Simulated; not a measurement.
**Question.** Hf$_{3}$N$_{4}$ in space group I-43d (No. 220; Hf on 12a, N on 16c) is relaxed with r²SCAN (plane waves, PAW). What lattice parameters of the conventional cell result?

**Answer.** a = 6.708 Å.

**Question.** Give the free coordinates with the occupied sites.

**Answer.** In one choice of origin and axes:

```
atom  site  symmetry       x       y       z
----  ----  --------  ------  ------  ------
Hf     12a      -4..  0.0000  0.2500  0.3750
N      16c       .3.  0.0648  0.0648  0.0648
```

**Question.** Is it a metal or does it have a gap at this level?

**Answer.** A gap of 1.36 eV, direct.

Measured, for comparison: gap (eV) 1.80 [N 1s X-ray absorption and emission; temperature not stated; as given in Mikhail Yablonskikh, Dmytro Dzivenko, Judith Bourguille et al., physica status solidi (a) (2013), doi:10.1002/pssa.201330338] against 1.36. The calculation is for a static lattice.

The r²SCAN relaxation kept the symmetry of its start. No spin polarisation was allowed. Scalar-relativistic: spin–orbit coupling is off unless named, which matters more the heavier the elements.

Potentials: the later of the program's two PAW sets.
